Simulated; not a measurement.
Between its transverse and longitudinal optical frequencies a polar crystal has a negative permittivity, reflects like a metal and carries surface phonon polaritons.

The yardstick is 3C-SiC. Cubic crystals with one infrared-active mode.

Methods, by column: ω_TO: PBE, linear response at the zone centre; ε∞, ε₀: PBE, linear response, mean over directions (which differ by under 30 %).

Runs started from generated or typed cells of the structure named: MgS; 3C-SiC. Spin–orbit coupling is left out unless named.

Working rules: Lyddane–Sachs–Teller: ω_LO = ω_TO √(ε₀/ε∞); surface mode against vacuum, where ε = −1: ω_TO √((ε₀ + 1)/(ε∞ + 1)); wavelength = 10⁴/wavenumber; width = (ω_LO − ω_TO)/ω_TO.

```csv
crystal,ω_TO (cm⁻¹),ε∞,ε₀ (static),measured ω_TO (cm⁻¹),ω_LO by LST (cm⁻¹),surface mode (cm⁻¹),surface-mode wavelength (μm),band width (%)
LiH (rock salt),585,4.38,14.9,592,1079.0,1005.7,9.94,84
Li2O (anti-fluorite),422,2.92,7.84,–,691.5,633.7,15.8,64
MgS (rock salt),224,5.41,16.4,240,214.5,369.1,27.1,−4
"3C-SiC, reference",775,7.01,10.4,796,944.0,924.6,10.8,22
```

Problem. A slip was made in one value of «ω_LO by LST (cm⁻¹)» and carried on. Locate it and redo the row.

Solution. The row of MgS shows 214.5. From its own inputs, ω_LO = 224 × √(16.4/5.41) = 390 cm⁻¹. Carried on: band width: 100 × (390 − 224)/224 = 74 %. The other rows agree with the rules.

With the correction: Ranking by band width, highest first: LiH (84 ± 5.9), MgS (74 ± 5.6), Li2O (64 ± 5.3), 3C-SiC (22 ± 3.9). The ± follows from allowances picked for this note (ω_TO 3 %, ε∞ 4 %, ε₀ 5 %, 0.5 % on the figure itself), carried to first order and added in quadrature; ≈ joins neighbours closer than their two ± added in quadrature. On this figure 3 of 3 candidates do clearly better than the reference.

ω_TO, computed minus measured: LiH −1 %, MgS −7 %, 3C-SiC −3 %.

Damping, which sets the quality of the modes, is not computed. Where several phases of a formula are at hand, those over 0.1 eV/atom above the lowest were not drawn (by r²SCAN where it compared them, else by the largest value; a layered or molecular lowest phase counts only with a dispersion term); other phases could lie lower still. The rows are a sample and no shortlist: familiar crystals first, some related and some not, whatever their agreement with measurement; tables with many equal figures were not kept. Limits of the draw: cubic crystals with one polar mode, ε₀ over 1.03 ε∞; for ε, a gap over 0.5 eV at its level, values under 300, no layered crystals; no unfamiliar magnets, and cubic perovskites only if shown or known to be stable. As a rule kept out of such tables: 4f compounds, open-shell compounds run without a Hubbard term, cells found unstable in the tests at hand, cells close to a higher symmetry, and runs set to a pressure or over 12 % in volume from the crystal's fullest run. A dash marks a value that is not given here.

A measured value of the kinds listed is shown where the reference table holds a checked lead value of that kind for the structure, not marked there as doubtful, approximate or recalled, whatever its agreement with ours; values from the Materials Project, the COD, web pages and sources after 2024 are not used, and direct gaps only where our runs find the gap direct. Measured values: LiH ω_TO (temperature not stated), as given in arXiv:2311.05107. MgS ω_TO (temperature not stated), as given in Chmeruk et al. 2023, arXiv:2212.11645. 3C-SiC ω_TO (temperature not stated), as given in Wang et al. 1996, arXiv:mtrl-th/9510002. Differences from them hold thermal and zero-point effects unless the basis says static lattice.
